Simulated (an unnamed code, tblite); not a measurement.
**The cluster W₂N₂: a ladder of methods and basis sets**

How do method and basis change the picture of the cluster W₂N₂ (singlet)?

Computed with the unnamed code, Gaussian basis. Level: as each input shows.

Levels to be run: GFN1-xTB, GFN2-xTB, PBE-D4/def2-TZVP, r2SCAN-D4/def2-TZVP, LC-ωPBE/def2-TZVP, revPBE-D4/def2-TZVP, CAM-B3LYP-D4/def2-TZVP, ωB97X-V/def2-TZVP, B2PLYP/def2-TZVP, LC-ωPBE(0.10)/def2-TZVP, LC-ωPBE(0.15)/def2-TZVP, LC-ωPBE(0.20)/def2-TZVP, LC-ωPBE(0.30)/def2-TZVP, PBE-D4/def2-SVP, PBE0-D4/def2-SVP, PBE0-D4/def2-TZVPD, PBE-D4/def2-TZVPD, r2SCAN-D4/def2-TZVPD, CCSD(T)/def2-TZVPP, MP2/def2-TZVP, RPA/def2-TZVP.

## 1. The relaxed structure

The geometry is that of the singlet, from an earlier relaxation (PBE-D4/def2-TZVP). At that level it is the lowest of the isomers that a small search found.

4 atoms, charge 0, spin multiplicity 1.

Bond lengths: W1–W2 2.076 Å, W1–N3 2.045 Å, N3–N4 1.131 Å. Angles: W2–W1–N3 106.7°, W1–N3–N4 175.5°.

W takes a core potential in the def2 sets. No spin-orbit coupling is included.

PBE0-D4/def2-TZVP was run before; its log isn't repeated, and its numbers join the tables.

## 2. GFN1-xTB

Tight binding, by tblite at 300 K electronic temperature and without a spin-polarisation term:

```python
tblite.interface.Calculator('GFN1-xTB', numbers, positions, charge=0, uhf=0).singlepoint()
```

Energy -276.4710 eV, HOMO -8.59 eV, LUMO -8.19 eV.

## 3. GFN2-xTB

Tight binding, by tblite at 300 K electronic temperature and without a spin-polarisation term:

```python
tblite.interface.Calculator('GFN2-xTB', numbers, positions, charge=0, uhf=0).singlepoint()
```

Energy -284.1873 eV, HOMO -12.86 eV, LUMO -12.82 eV.

## 4. PBE-D4/def2-TZVP

start.molden holds the orbitals of an earlier run on this state, given as this run's starting guess.

File in.yaml:

```yaml
crystal:
  periodic: [false, false, false]
  atoms:
    - {symbol: W, position_ang: [-1.261103, -0.027173, -0.117672]}
    - {symbol: W, position_ang: [-0.901862, -2.017390, -0.584309]}
    - {symbol: N, position_ang: [0.559717, 0.826137, 0.256032]}
    - {symbol: N, position_ang: [1.603258, 1.218426, 0.445958]}
basis:
  gaussian: {orbitals: def2-TZVP, initial_orbitals: start.molden}
hamiltonian: {xc: pbe, dispersion: d4}
scf: {omitted_lower_state_checks: [starts]}
output: {orbitals: {seedname: orbitals}}
```

The run is started by

```sh
> dft run in.yaml --threads 4 --pin off --events-out ev --progress --plain --max-ram 3916MiB
```

What it wrote:

```text
Functional definition: PBE
  name "PBE"
  cite "Perdew, Burke & Ernzerhof, Phys. Rev. Lett. 77, 3865 (1996) doi:10.1103/PhysRevLett.77.3865"
  parent pbe
  parameter kappa = 0.804
  parameter beta = 0.06672455060314922
  exchange = pbe_x(kappa = kappa, mu = beta*pi^2/3)
  correlation = pbe_c(beta = beta)
these checks for a lower state are left out or cut short: starts
958 factors; their error is unknown
mean field evaluation 1: about -6628.0755 eV, gradient 8.3e0 eV
mean field evaluation 2: about -6628.2286 eV, gradient 3.3e-1 eV
mean field evaluation 4: about -6628.2194 eV, gradient 2.2e-1 eV
mean field -6628.21950060 eV, -243.5825738787 hartree, gradient 8.4e-5 eV, S^2 0.000000; 0 other end points of the search recorded, 0 dependent functions left out
reference -6628.21953709 eV, -243.5825752195 hartree; 21, 21 occupied and 121, 121 virtual orbitals, 958 factors
Total energy: -6628.35774660 eV, -243.5876543252 hartree
Checks for a lower state left out: starts
```

Wall time 1.1 s (4 threads of AMD EPYC 7R43, shared host).

From the report: HOMO -4.15 eV, LUMO -3.25 eV.

## 5. r2SCAN-D4/def2-TZVP

Changes to in.yaml since step 4:

```diff
@@ -9,3 +9,3 @@
   gaussian: {orbitals: def2-TZVP, initial_orbitals: start.molden}
-hamiltonian: {xc: pbe, dispersion: d4}
+hamiltonian: {xc: r2scan, dispersion: d4}
 scf: {omitted_lower_state_checks: [starts]}
```

Launched as before.

What it wrote:

```text
Functional definition: r2SCAN
  name "r2SCAN"
  cite "Furness, Kaplan, Ning, Perdew & Sun, J. Phys. Chem. Lett. 11, 8208 (2020) doi:10.1021/acs.jpclett.0c02405"
  cite "Furness, Kaplan, Ning, Perdew & Sun, J. Phys. Chem. Lett. 11, 9248 (2020) doi:10.1021/acs.jpclett.0c03077"
  parent r2scan
  parameter k0 = 0.174
  parameter k1 = 0.065
  parameter a1 = 4.9479
  exchange = r2scan_x(k0 = k0, k1 = k1, a1 = a1)
  correlation = r2scan_c
these checks for a lower state are left out or cut short: starts
958 factors; their error is unknown
mean field evaluation 1: about -6628.4492 eV, gradient 4.8e0 eV
mean field evaluation 2: about -6628.5143 eV, gradient 1.1e-1 eV
mean field evaluation 4: about -6628.5093 eV, gradient 4.5e-3 eV
mean field -6628.50932392 eV, -243.5932246889 hartree, gradient 1.9e-5 eV, S^2 0.000000; 0 other end points of the search recorded, 0 dependent functions left out
reference -6628.50933511 eV, -243.5932251003 hartree; 21, 21 occupied and 121, 121 virtual orbitals, 958 factors
Total energy: -6628.53656946 eV, -243.5942259443 hartree
Checks for a lower state left out: starts
```

Wall time 2.2 s (4 threads of AMD EPYC 7R43, shared host).

From the report: HOMO -4.20 eV, LUMO -3.08 eV.

## 6. LC-ωPBE/def2-TZVP

Changes to in.yaml since step 5:

```diff
@@ -9,4 +9,4 @@
   gaussian: {orbitals: def2-TZVP, initial_orbitals: start.molden}
-hamiltonian: {xc: r2scan, dispersion: d4}
+hamiltonian: {xc: {name: LC-wPBE}}
 scf: {omitted_lower_state_checks: [starts]}
-output: {orbitals: {seedname: orbitals}}
+output: {forces: true, orbitals: {seedname: orbitals}}
```

Launched as before.

What it wrote, shortened:

```text
Functional definition: LC-wPBE
  name "LC-wPBE"
  cite "Vydrov & Scuseria, J. Chem. Phys. 125, 234109 (2006) doi:10.1063/1.2409292"
  cite "Heyd & Scuseria, J. Chem. Phys. 120, 7274 (2004) doi:10.1063/1.1668634"
  cite "Ernzerhof & Perdew, J. Chem. Phys. 109, 3313 (1998) doi:10.1063/1.476928"
  cite "Perdew, Burke & Ernzerhof, Phys. Rev. Lett. 77, 3865 (1996) doi:10.1103/PhysRevLett.77.3865"
  parent pbe
[...]
958 factors; their error is unknown
276 factors; integrals over basis functions are off by at most 4.2e-5 eV
[...]
mean field -6623.78083493 eV, -243.4194559239 hartree, gradient 8.5e-6 eV, S^2 0.000000; 0 other end points of the search recorded, 0 dependent functions left out
[...]
reference -6623.78083494 eV, -243.4194559241 hartree; 21, 21 occupied and 121, 121 virtual orbitals, 958 factors
Total energy: -6623.78083494 eV, -243.4194559241 hartree
Atom 0 at    -1.261103    -0.027173    -0.117672 Å, force     0.200325    -1.353871    -0.321285 eV/Å
Atom 1 at    -0.901862    -2.017390    -0.584309 Å, force    -0.147012     1.644360     0.398717 eV/Å
Atom 2 at     0.559717     0.826137     0.256032 Å, force     3.221337     0.762952     0.474063 eV/Å
Atom 3 at     1.603258     1.218426     0.445958 Å, force    -3.274649    -1.053440    -0.551495 eV/Å
Dipole moment:    -0.311913     0.013302    -0.024094 e Å
Checks for a lower state left out: starts
```

Run time: 3.6 s. Hardware: 4 threads of AMD EPYC 7R43, shared host.

From the report: HOMO -6.85 eV, LUMO -0.64 eV.

## 7. revPBE-D4/def2-TZVP

Changes to in.yaml since step 6:

```diff
@@ -9,4 +9,4 @@
   gaussian: {orbitals: def2-TZVP, initial_orbitals: start.molden}
-hamiltonian: {xc: {name: LC-wPBE}}
+hamiltonian: {xc: {name: revPBE}, dispersion: d4}
 scf: {omitted_lower_state_checks: [starts]}
-output: {forces: true, orbitals: {seedname: orbitals}}
+output: {orbitals: {seedname: orbitals}}
```

Same command.

What it wrote:

```text
Functional definition: revPBE
  name "revPBE"
  cite "Zhang & Yang, Phys. Rev. Lett. 80, 890 (1998) doi:10.1103/PhysRevLett.80.890"
  cite "Perdew, Burke & Ernzerhof, Phys. Rev. Lett. 77, 3865 (1996) doi:10.1103/PhysRevLett.77.3865"
  parameter kappa = 1.245
  parameter beta = 0.06672455060314922
  exchange = pbe_x(kappa = kappa, mu = beta*pi^2/3)
  correlation = pbe_c(beta = beta)
these checks for a lower state are left out or cut short: starts
958 factors; their error is unknown
mean field evaluation 1: about -6632.3189 eV, gradient 9.4e0 eV
mean field evaluation 2: about -6632.4580 eV, gradient 3.3e-1 eV
mean field evaluation 4: about -6632.4494 eV, gradient 2.2e-1 eV
mean field -6632.44942356 eV, -243.7380206802 hartree, gradient 8.8e-5 eV, S^2 0.000000; 0 other end points of the search recorded, 0 dependent functions left out
reference -6632.44946903 eV, -243.7380223511 hartree; 21, 21 occupied and 121, 121 virtual orbitals, 958 factors
Total energy: -6632.74713346 eV, -243.7489613172 hartree
Checks for a lower state left out: starts
```

Wall time 1.1 s (4 threads of AMD EPYC 7R43, shared host).

From the report: HOMO -4.07 eV, LUMO -3.15 eV.

## 8. CAM-B3LYP-D4/def2-TZVP

Changes to in.yaml since step 7:

```diff
@@ -9,3 +9,3 @@
   gaussian: {orbitals: def2-TZVP, initial_orbitals: start.molden}
-hamiltonian: {xc: {name: revPBE}, dispersion: d4}
+hamiltonian: {xc: {name: CAM-B3LYP}, dispersion: d4}
 scf: {omitted_lower_state_checks: [starts]}
```

The command is unchanged.

What it wrote, shortened:

```text
Functional definition: CAM-B3LYP
  name "CAM-B3LYP"
  cite "Yanai, Tew & Handy, Chem. Phys. Lett. 393, 51 (2004) doi:10.1016/j.cplett.2004.06.011"
  cite "Iikura, Tsuneda, Yanai & Hirao, J. Chem. Phys. 115, 3540 (2001) doi:10.1063/1.1383587"
  cite "Becke, Phys. Rev. A 38, 3098 (1988) doi:10.1103/PhysRevA.38.3098"
  cite "Lee, Yang & Parr, Phys. Rev. B 37, 785 (1988) doi:10.1103/PhysRevB.37.785"
  cite "Vosko, Wilk & Nusair, Can. J. Phys. 58, 1200 (1980) doi:10.1139/p80-159"
[...]
  # Exact exchange under (alpha + beta erf(omega r))/r, Becke's under what is left of 1/r.
[...]
1070 factors; their error is unknown
236 factors; integrals over basis functions are off by at most 3.0e-5 eV
[...]
mean field -6622.67088151 eV, -243.3786658881 hartree, gradient 3.5e-5 eV, S^2 0.000000; 0 other end points of the search recorded, 0 dependent functions left out
reference -6622.67098551 eV, -243.3786697101 hartree; 21, 21 occupied and 121, 121 virtual orbitals, 1070 factors
Total energy: -6622.79787373 eV, -243.3833327659 hartree
Checks for a lower state left out: starts
```

Wall time 4.1 s (4 threads of AMD EPYC 7R43, shared host).

Report: HOMO -5.85 eV, LUMO -1.68 eV.

## 9. ωB97X-V/def2-TZVP

Changes to in.yaml since step 8:

```diff
@@ -9,3 +9,3 @@
   gaussian: {orbitals: def2-TZVP, initial_orbitals: start.molden}
-hamiltonian: {xc: {name: CAM-B3LYP}, dispersion: d4}
+hamiltonian: {xc: {name: wB97X-V}}
 scf: {omitted_lower_state_checks: [starts]}
```

The command is unchanged.

What it wrote, shortened:

```text
Functional definition: wB97X-V
  name "wB97X-V"
  cite "Mardirossian & Head-Gordon, Phys. Chem. Chem. Phys. 16, 9904 (2014) doi:10.1039/C3CP54374A"
  cite "Becke, J. Chem. Phys. 107, 8554 (1997) doi:10.1063/1.475007"
  cite "Vydrov & Van Voorhis, J. Chem. Phys. 133, 244103 (2010) doi:10.1063/1.3521275"
[...]
      + integral(e_c_pw_opposite_spin*poly(b97_u_opposite, cos0, cos1)) + vv10(b, c)
[...]
1070 factors; their error is unknown
211 factors; integrals over basis functions are off by at most 5.2e-5 eV
[...]
mean field -6623.15570159 eV, -243.3964826974 hartree, gradient 1.3e-5 eV, S^2 0.000000; 0 other end points of the search recorded, 0 dependent functions left out
reference -6623.15569984 eV, -243.3964826328 hartree; 21, 21 occupied and 121, 121 virtual orbitals, 1070 factors
Total energy: -6623.15569984 eV, -243.3964826328 hartree
Checks for a lower state left out: starts
```

Wall time 14 s (4 threads of AMD EPYC 7R43, shared host); peak memory 0.55 GiB.

HOMO -6.66 eV, LUMO -0.76 eV.

## 10. B2PLYP/def2-TZVP

Changes to in.yaml since step 9:

```diff
@@ -9,4 +9,3 @@
   gaussian: {orbitals: def2-TZVP, initial_orbitals: start.molden}
-hamiltonian: {xc: {name: wB97X-V}}
+hamiltonian: {xc: {name: B2PLYP}}
 scf: {omitted_lower_state_checks: [starts]}
-output: {orbitals: {seedname: orbitals}}
```

Same command.

What it wrote, shortened:

```text
Functional definition: B2PLYP
  name "B2PLYP"
  cite "Grimme, J. Chem. Phys. 124, 034108 (2006) doi:10.1063/1.2148954"
  cite "Becke, Phys. Rev. A 38, 3098 (1988) doi:10.1103/PhysRevA.38.3098"
  cite "Lee, Yang & Parr, Phys. Rev. B 37, 785 (1988) doi:10.1103/PhysRevB.37.785"
[...]
1141 factors; integrals over basis functions are off by at most 8.6e-4 eV
[...]
mean field -6606.72316286 eV, -242.7925980373 hartree, gradient 2.3e-6 eV, S^2 0.000000; 0 other end points of the search recorded, 0 dependent functions left out; unrestricted orbitals would lower it
2 core orbitals not correlated: weight in the atoms' cores, before any rotation towards them, 1.000 or more for the frozen orbitals, at most 0.000 for the correlated occupied ones
reference -6606.72329809 eV, -242.7926030071 hartree; 19, 19 occupied and 121, 121 virtual orbitals, 1141 factors
second order -48.99747084 eV of doubles, -0.00000000 eV of singles
Total energy: -6619.95261522 eV, -243.2787714443 hartree
Checks for a lower state left out: starts
```

Run time: 3.6 s. Hardware: 4 threads of AMD EPYC 7R43, shared host.

 Doubts: restricted state is unstable towards broken spin symmetry.

## 11. LC-ωPBE(0.10)/def2-TZVP

Changes to in.yaml since step 10:

```diff
@@ -9,3 +9,4 @@
   gaussian: {orbitals: def2-TZVP, initial_orbitals: start.molden}
-hamiltonian: {xc: {name: B2PLYP}}
+hamiltonian: {xc: {name: LC-wPBE, parameters: {omega: 0.1/bohr}}}
 scf: {omitted_lower_state_checks: [starts]}
+output: {orbitals: {seedname: orbitals}}
```

Same command.

What it wrote, shortened:

```text
Functional definition: LC-wPBE
  name "LC-wPBE"
  cite "Vydrov & Scuseria, J. Chem. Phys. 125, 234109 (2006) doi:10.1063/1.2409292"
  cite "Heyd & Scuseria, J. Chem. Phys. 120, 7274 (2004) doi:10.1063/1.1668634"
  cite "Ernzerhof & Perdew, J. Chem. Phys. 109, 3313 (1998) doi:10.1063/1.476928"
  cite "Perdew, Burke & Ernzerhof, Phys. Rev. Lett. 77, 3865 (1996) doi:10.1103/PhysRevLett.77.3865"
  parent pbe
[...]
  with omega = 0.1/bohr from the input
[...]
958 factors; their error is unknown
79 factors; integrals over basis functions are off by at most 7.2e-7 eV
[...]
mean field -6628.58392340 eV, -243.5959661695 hartree, gradient 1.7e-5 eV, S^2 0.000000; 0 other end points of the search recorded, 0 dependent functions left out
reference -6628.58392349 eV, -243.5959661726 hartree; 21, 21 occupied and 121, 121 virtual orbitals, 958 factors
Total energy: -6628.58392349 eV, -243.5959661726 hartree
Checks for a lower state left out: starts
```

It took 2 s on 4 threads of AMD EPYC 7R43, shared host.

From the report: HOMO -5.54 eV, LUMO -1.93 eV.

## 12. LC-ωPBE(0.15)/def2-TZVP

Changes to in.yaml since step 11:

```diff
@@ -9,3 +9,3 @@
   gaussian: {orbitals: def2-TZVP, initial_orbitals: start.molden}
-hamiltonian: {xc: {name: LC-wPBE, parameters: {omega: 0.1/bohr}}}
+hamiltonian: {xc: {name: LC-wPBE, parameters: {omega: 0.15/bohr}}}
 scf: {omitted_lower_state_checks: [starts]}
```

Launched as before.

What it wrote, shortened:

```text
Functional definition: LC-wPBE
  name "LC-wPBE"
  cite "Vydrov & Scuseria, J. Chem. Phys. 125, 234109 (2006) doi:10.1063/1.2409292"
  cite "Heyd & Scuseria, J. Chem. Phys. 120, 7274 (2004) doi:10.1063/1.1668634"
  cite "Ernzerhof & Perdew, J. Chem. Phys. 109, 3313 (1998) doi:10.1063/1.476928"
  cite "Perdew, Burke & Ernzerhof, Phys. Rev. Lett. 77, 3865 (1996) doi:10.1103/PhysRevLett.77.3865"
  parent pbe
[...]
  with omega = 0.15/bohr from the input
[...]
958 factors; their error is unknown
104 factors; integrals over basis functions are off by at most 6.2e-6 eV
[...]
mean field -6628.13692997 eV, -243.5795394637 hartree, gradient 9.9e-6 eV, S^2 0.000000; 0 other end points of the search recorded, 0 dependent functions left out
reference -6628.13693000 eV, -243.5795394650 hartree; 21, 21 occupied and 121, 121 virtual orbitals, 958 factors
Total energy: -6628.13693000 eV, -243.5795394650 hartree
Checks for a lower state left out: starts
```

It took 1.6 s on 4 threads of AMD EPYC 7R43, shared host.

HOMO -5.97 eV, LUMO -1.45 eV.

## 13. LC-ωPBE(0.20)/def2-TZVP

Changes to in.yaml since step 12:

```diff
@@ -9,3 +9,3 @@
   gaussian: {orbitals: def2-TZVP, initial_orbitals: start.molden}
-hamiltonian: {xc: {name: LC-wPBE, parameters: {omega: 0.15/bohr}}}
+hamiltonian: {xc: {name: LC-wPBE, parameters: {omega: 0.2/bohr}}}
 scf: {omitted_lower_state_checks: [starts]}
```

The command is unchanged.

What it wrote, shortened:

```text
Functional definition: LC-wPBE
  name "LC-wPBE"
  cite "Vydrov & Scuseria, J. Chem. Phys. 125, 234109 (2006) doi:10.1063/1.2409292"
  cite "Heyd & Scuseria, J. Chem. Phys. 120, 7274 (2004) doi:10.1063/1.1668634"
  cite "Ernzerhof & Perdew, J. Chem. Phys. 109, 3313 (1998) doi:10.1063/1.476928"
  cite "Perdew, Burke & Ernzerhof, Phys. Rev. Lett. 77, 3865 (1996) doi:10.1103/PhysRevLett.77.3865"
  parent pbe
[...]
  with omega = 0.2/bohr from the input
[...]
958 factors; their error is unknown
165 factors; integrals over basis functions are off by at most 4.8e-6 eV
[...]
mean field -6627.39430454 eV, -243.5522484827 hartree, gradient 3.0e-5 eV, S^2 0.000000; 0 other end points of the search recorded, 0 dependent functions left out
reference -6627.39430456 eV, -243.5522484834 hartree; 21, 21 occupied and 121, 121 virtual orbitals, 958 factors
Total energy: -6627.39430456 eV, -243.5522484834 hartree
Checks for a lower state left out: starts
```

Run time: 1.7 s. Hardware: 4 threads of AMD EPYC 7R43, shared host.

From the report: HOMO -6.26 eV, LUMO -1.13 eV.

## 14. LC-ωPBE(0.30)/def2-TZVP

Changes to in.yaml since step 13:

```diff
@@ -9,3 +9,3 @@
   gaussian: {orbitals: def2-TZVP, initial_orbitals: start.molden}
-hamiltonian: {xc: {name: LC-wPBE, parameters: {omega: 0.2/bohr}}}
+hamiltonian: {xc: {name: LC-wPBE, parameters: {omega: 0.3/bohr}}}
 scf: {omitted_lower_state_checks: [starts]}
```

Same command.

What it wrote, shortened:

```text
Functional definition: LC-wPBE
  name "LC-wPBE"
  cite "Vydrov & Scuseria, J. Chem. Phys. 125, 234109 (2006) doi:10.1063/1.2409292"
  cite "Heyd & Scuseria, J. Chem. Phys. 120, 7274 (2004) doi:10.1063/1.1668634"
  cite "Ernzerhof & Perdew, J. Chem. Phys. 109, 3313 (1998) doi:10.1063/1.476928"
  cite "Perdew, Burke & Ernzerhof, Phys. Rev. Lett. 77, 3865 (1996) doi:10.1103/PhysRevLett.77.3865"
  parent pbe
[...]
  with omega = 0.3/bohr from the input
[...]
958 factors; their error is unknown
211 factors; integrals over basis functions are off by at most 5.2e-5 eV
[...]
mean field -6625.53184972 eV, -243.4838045304 hartree, gradient 4.5e-5 eV, S^2 0.000000; 0 other end points of the search recorded, 0 dependent functions left out
reference -6625.53184973 eV, -243.4838045307 hartree; 21, 21 occupied and 121, 121 virtual orbitals, 958 factors
Total energy: -6625.53184973 eV, -243.4838045307 hartree
Checks for a lower state left out: starts
```

Run time: 3.7 s. Hardware: 4 threads of AMD EPYC 7R43, shared host.

From the report: HOMO -6.61 eV, LUMO -0.78 eV.

## 15. PBE-D4/def2-SVP

Changes to in.yaml since step 14:

```diff
@@ -8,4 +8,4 @@
 basis:
-  gaussian: {orbitals: def2-TZVP, initial_orbitals: start.molden}
-hamiltonian: {xc: {name: LC-wPBE, parameters: {omega: 0.3/bohr}}}
+  gaussian: {orbitals: def2-SVP, initial_orbitals: start.molden}
+hamiltonian: {xc: pbe, dispersion: d4}
 scf: {omitted_lower_state_checks: [starts]}
```

Same command.

What it wrote:

```text
Functional definition: PBE
  name "PBE"
  cite "Perdew, Burke & Ernzerhof, Phys. Rev. Lett. 77, 3865 (1996) doi:10.1103/PhysRevLett.77.3865"
  parent pbe
  parameter kappa = 0.804
  parameter beta = 0.06672455060314922
  exchange = pbe_x(kappa = kappa, mu = beta*pi^2/3)
  correlation = pbe_c(beta = beta)
these checks for a lower state are left out or cut short: starts
958 factors; their error is unknown
mean field evaluation 1: about -6624.0868 eV, gradient 2.2e1 eV
mean field evaluation 2: about -6624.3755 eV, gradient 6.3e-1 eV
mean field evaluation 4: about -6624.3262 eV, gradient 2.3e-1 eV
mean field evaluation 8: about -6624.3263 eV, gradient 9.2e-6 eV
mean field -6624.32629190 eV, -243.4395010978 hartree, gradient 9.2e-6 eV, S^2 0.000000; 0 other end points of the search recorded, 0 dependent functions left out
reference -6624.32632994 eV, -243.4395024957 hartree; 21, 21 occupied and 71, 71 virtual orbitals, 958 factors
Total energy: -6624.46453945 eV, -243.4445816015 hartree
Checks for a lower state left out: starts
```

Wall time 0.95 s (4 threads of AMD EPYC 7R43, shared host).

HOMO -4.14 eV, LUMO -3.20 eV.

## 16. PBE0-D4/def2-SVP

Changes to in.yaml since step 15:

```diff
@@ -9,3 +9,3 @@
   gaussian: {orbitals: def2-SVP, initial_orbitals: start.molden}
-hamiltonian: {xc: pbe, dispersion: d4}
+hamiltonian: {xc: pbe0, dispersion: d4}
 scf: {omitted_lower_state_checks: [starts]}
```

The command is unchanged.

What it wrote:

```text
Functional definition: PBE0
  name "PBE0"
  cite "Adamo & Barone, J. Chem. Phys. 110, 6158 (1999) doi:10.1063/1.478522"
  cite "Perdew, Burke & Ernzerhof, Phys. Rev. Lett. 77, 3865 (1996) doi:10.1103/PhysRevLett.77.3865"
  parent pbe
  parameter a = 0.25
  parameter kappa = 0.804
  parameter beta = 0.06672455060314922
  exchange = (1 - a)*pbe_x(kappa = kappa, mu = beta*pi^2/3) + a*exact_x
  correlation = pbe_c(beta = beta)
these checks for a lower state are left out or cut short: starts
1038 factors; their error is unknown
mean field evaluation 1: about -6619.5877 eV, gradient 2.1e1 eV
mean field evaluation 2: about -6619.7169 eV, gradient 2.7e-1 eV
mean field evaluation 4: about -6619.8253 eV, gradient 2.0e-1 eV
mean field evaluation 8: about -6619.8255 eV, gradient 1.6e-5 eV
mean field -6619.82548746 eV, -243.2740995852 hartree, gradient 1.6e-5 eV, S^2 0.000000; 0 other end points of the search recorded, 0 dependent functions left out
reference -6619.82551591 eV, -243.2741006309 hartree; 21, 21 occupied and 71, 71 virtual orbitals, 1038 factors
Total energy: -6619.94418783 eV, -243.2784617436 hartree
Checks for a lower state left out: starts
```

It took 1.2 s on 4 threads of AMD EPYC 7R43, shared host.

HOMO -4.83 eV, LUMO -2.48 eV.

(Part 1 of 2 ends here.)
